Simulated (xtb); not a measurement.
xtb input (GFN1-xTB):

```bash
xtb mol.xyz --gfn 1 --sp --chrg -1 --uhf 0
```
mol.xyz:
```
8

C      0.01271391     0.96429296     0.09450453
C      0.74968012    -0.36903942     0.02506042
C     -0.75912986    -0.34917026     0.02530572
H      0.01871361     1.43221813    -0.90372881
H      1.21151338    -0.75423325    -0.89420606
H      1.27979107    -0.73318520     0.91105030
H     -1.29835796    -0.69923418     0.91146945
H     -1.23124509    -0.72206515    -0.89380892
```

Output:

```
           -------------------------------------------------
          |                Calculation Setup                |
           -------------------------------------------------

           -------------------------------------------------
          |                 G F N 1 - x T B                 |
           -------------------------------------------------

        Reference                      10.1021/acs.jctc.7b00118
      * Hamiltonian:
        H0-scaling (s, p, d)           1.850000    2.250000    2.000000
        zeta-weighting                 0.000000
      * Dispersion:
        s8                             2.400000
        a1                             0.630000
        a2                             5.000000
        s9                             0.000000
      * Repulsion:
        kExp                           1.500000
        rExp                           1.000000
      * Coulomb:
        alpha                          2.000000
        third order                    atomic
        anisotropic                    false
      * Halogen bond correction:
        rad-scale                      1.300000
        damping                        0.440000

          ...................................................
          :                      SETUP                      :
          :.................................................:
          :  # basis functions                  22          :
          :  # atomic orbitals                  22          :
          :  # shells                           16          :
          :  # electrons                        18          :
          :  # halogen bonds                     0          :
          :  max. iterations                   250          :
          :  Hamiltonian                  GFN1-xTB          :
          :  restarted?                      false          :
          :  GBSA solvation                  false          :
          :  PC potential                    false          :
          :  electronic temp.          300.0000000     K    :
          :  accuracy                    1.0000000          :
          :  -> integral cutoff          0.2500000E+02      :
          :  -> integral neglect         0.1000000E-07      :
          :  -> SCF convergence          0.1000000E-05 Eh   :
          :  -> wf. convergence          0.2000000E-04 e    :
          :  Broyden damping             0.4000000          :
          :  net charge                         -1          :
          :  unpaired electrons                  0          :
          ...................................................

 iter      E             dE          RMSdq      gap      omega  full diag
   1     -9.2188534 -0.921885E+01  0.919E+00    5.86       0.0  T
   2     -9.2430133 -0.241600E-01  0.540E+00    5.42       1.0  T
   3     -9.2436081 -0.594811E-03  0.818E-01    5.33       1.0  T
   4     -9.2446897 -0.108160E-02  0.863E-02    5.41       1.0  T
   5     -9.2447135 -0.237373E-04  0.986E-03    5.39       3.6  T
   6     -9.2447139 -0.367887E-06  0.112E-03    5.39      31.4  T
   7     -9.2447139 -0.338301E-08  0.378E-04    5.39      93.5  T
   8     -9.2447139 -0.265857E-09  0.418E-05    5.39     846.8  T
   9     -9.2447139 -0.536637E-11  0.142E-05    5.39    2494.3  T

   *** convergence criteria satisfied after 9 iterations ***

         #    Occupation            Energy/Eh            Energy/eV
      -------------------------------------------------------------
         1        2.0000           -0.3923095             -10.6753
       ...           ...                  ...                  ...
         3        2.0000           -0.3146104              -8.5610
         4        2.0000           -0.3052128              -8.3053
         5        2.0000           -0.2480590              -6.7500
         6        2.0000           -0.2439442              -6.6381
         7        2.0000           -0.1776857              -4.8351
         8        2.0000           -0.1684303              -4.5832
         9        2.0000           -0.0798232              -2.1721 (HOMO)
        10                          0.1181371               3.2147 (LUMO)
        11                          0.1267585               3.4493
        12                          0.1467948               3.9945
        13                          0.1801416               4.9019
        14                          0.1831268               4.9831
       ...                                ...                  ...
        22                          0.6319839              17.1972
      -------------------------------------------------------------
                  HL-Gap            0.1979604 Eh            5.3868 eV
             Fermi-level            0.0191569 Eh            0.5213 eV

 SCC (total)                   0 d,  0 h,  0 min,  0.005 sec
 SCC setup                      ...        0 min,  0.000 sec (  2.358%)
 Dispersion                     ...        0 min,  0.000 sec (  2.232%)
 classical contributions        ...        0 min,  0.000 sec (  0.851%)
 integral evaluation            ...        0 min,  0.001 sec ( 19.743%)
 iterations                     ...        0 min,  0.002 sec ( 34.248%)
 molecular gradient             ...        0 min,  0.002 sec ( 36.827%)
 printout                       ...        0 min,  0.000 sec (  3.480%)

         :::::::::::::::::::::::::::::::::::::::::::::::::::::
         ::                     SUMMARY                     ::
         :::::::::::::::::::::::::::::::::::::::::::::::::::::
         :: total energy              -9.128294679135 Eh    ::
         :: gradient norm              0.020137407119 Eh/a0 ::
         :: HOMO-LUMO gap              5.386776093888 eV    ::
         ::.................................................::
         :: SCC energy                -9.244713856219 Eh    ::
         :: -> electrostatic           0.139667131273 Eh    ::
         :: repulsion energy           0.118052681971 Eh    ::
         :: dispersion energy         -0.001633504887 Eh    ::
         :: halogen bond corr.         0.000000000000 Eh    ::
         :: add. restraining           0.000000000000 Eh    ::
         :: total charge              -1.000000000000 e     ::
         :::::::::::::::::::::::::::::::::::::::::::::::::::::

           -------------------------------------------------
          |                Property Printout                |
           -------------------------------------------------

    * Orbital Energies and Occupations

         #    Occupation            Energy/Eh            Energy/eV
      -------------------------------------------------------------
         1        2.0000           -0.3923095             -10.6753
         2        2.0000           -0.3512416              -9.5578
         3        2.0000           -0.3146104              -8.5610
         4        2.0000           -0.3052128              -8.3053
         5        2.0000           -0.2480590              -6.7500
         6        2.0000           -0.2439442              -6.6381
         7        2.0000           -0.1776857              -4.8351
         8        2.0000           -0.1684303              -4.5832
         9        2.0000           -0.0798232              -2.1721 (HOMO)
        10                          0.1181371               3.2147 (LUMO)
        11                          0.1267585               3.4493
        12                          0.1467948               3.9945
        13                          0.1801416               4.9019
        14                          0.1831268               4.9831
        15                          0.2071682               5.6373
        16                          0.4164611              11.3325
        17                          0.4535015              12.3404
Note: The following floating-point exceptions are signalling: IEEE_DENORMAL
normal termination of xtb
        18                          0.4721207              12.8471
        19                          0.5924879              16.1224
        20                          0.5934227              16.1479
       ...                                ...                  ...
        22                          0.6319839              17.1972
      -------------------------------------------------------------
                  HL-Gap            0.1979604 Eh            5.3868 eV
             Fermi-level            0.0191569 Eh            0.5213 eV

  Mulliken/CM5 charges         n(s)   n(p)   n(d)
     1C    -0.57429 -0.63036   1.273  3.301  0.000
     2C    -0.03427 -0.13734   0.971  3.063  0.000
     3C    -0.03427 -0.13734   0.971  3.063  0.000
     4H    -0.06020 -0.00701   1.060  0.000  0.000
     5H    -0.07092 -0.01887   1.071  0.000  0.000
     6H    -0.07756 -0.02510   1.078  0.000  0.000
     7H    -0.07756 -0.02510   1.078  0.000  0.000
     8H    -0.07092 -0.01887   1.071  0.000  0.000

Wiberg/Mayer (AO) data.
largest (>0.10) Wiberg bond orders for each atom

 ---------------------------------------------------------------------------
     #   Z sym  total        # sym  WBO       # sym  WBO       # sym  WBO
 ---------------------------------------------------------------------------
     1   6 C    3.062 --     4 H    1.019     3 C    0.975     2 C    0.975
     2   6 C    3.921 --     3 C    0.985     6 H    0.981     1 C    0.975
                             5 H    0.974
     3   6 C    3.921 --     2 C    0.985     7 H    0.981     1 C    0.975
                             8 H    0.974
     4   1 H    1.040 --     1 C    1.019
     5   1 H    1.013 --     2 C    0.974
     6   1 H    1.038 --     2 C    0.981
     7   1 H    1.038 --     3 C    0.981
     8   1 H    1.013 --     3 C    0.974
 ---------------------------------------------------------------------------

Topologies differ in total number of bonds
Writing topology from bond orders to xtbtopo.mol

 dipole moment from electron density (au)
     X       Y       Z
  -0.0193  -1.4550  -0.6161  total (Debye):    4.016

           -------------------------------------------------
          | TOTAL ENERGY               -9.128294679135 Eh   |
          | GRADIENT NORM               0.020137407119 Eh/α |
          | HOMO-LUMO GAP               5.386776093888 eV   |
           -------------------------------------------------

------------------------------------------------------------------------
------------------------------------------------------------------------
 total:
 SCF:
```

It need not be the lowest isomer of its formula. Whether it binds its extra electron was not tested at this geometry.
